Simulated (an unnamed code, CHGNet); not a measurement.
## Lattice parameter a of 1T (CdI2-type) PtSe2: levels of theory against measurement

Reference value: 3.727 Å (measured, temperature not stated, not corrected to a static lattice; as tabulated in Björkman (2014), arXiv:1406.2436).

| level (code) | value (Å) | difference (%) |
|---|---|---|
| CHGNet-r²SCAN | 3.654 | -1.96 |
| LDA (unnamed code) | 3.741 | +0.38 |
| BLYP (unnamed code) | 3.820 | +2.50 |
| PBE (unnamed code) | 3.752 | +0.67 |
| RPBE (unnamed code) | 3.779 | +1.40 |
| PBE-D4 (unnamed code) | 3.773 | +1.23 |
| r²SCAN (unnamed code) | 3.717 | -0.27 |
| LC-ωPBE (unnamed code) | 3.639 | -2.36 |
| r²SCAN0 (unnamed code) | 3.675 | -1.40 |

Leaving aside CHGNet-r²SCAN (doubt noted below): The reference's temperature isn't stated, so close values are not ranked against it. Off by more than 1.25 %, or 1.75 % on the side where a correction would as a rule narrow the miss (bounds picked here): BLYP (+2.50 %), LC-ωPBE (-2.36 %), RPBE (+1.40 %).

The measured value isn't corrected to a static lattice, so vibrations enter the comparison.  Density-functional levels without +SOC have no spin–orbit coupling. CHGNet-r²SCAN: the structure is the same 1T one, but both a and c (5.48 Å) are shorter than in the r²SCAN cell (c = 5.83 Å). LDA: LDA has no dispersion term either, though it tends to give short spacings of layers, chains or molecules. BLYP, PBE, RPBE, r²SCAN, LC-ωPBE, r²SCAN0: the cell comes from a level without a dispersion term, which matters for the spacing of layers, chains or molecules. BLYP, PBE, RPBE, r²SCAN, LC-ωPBE, r²SCAN0: the relaxed cell lies over 5 % above the published volume, since the layers are too far apart, and the minimum can be shallow there. BLYP hardly binds the layers at all (c = 9.66 Å), so its a is nearly that of a single layer. Cutoffs and k meshes differ between the levels. The unnamed code's density-functional and Hartree–Fock values are scalar-relativistic unless marked +SOC, with PAW data made under PBE.

Machine-learned potentials (CHGNet-r²SCAN) are trained on DFT data: a solid inside that data is no test of them.

Differences are worked out from the printed values.

The unnamed code is an electronic-structure program.
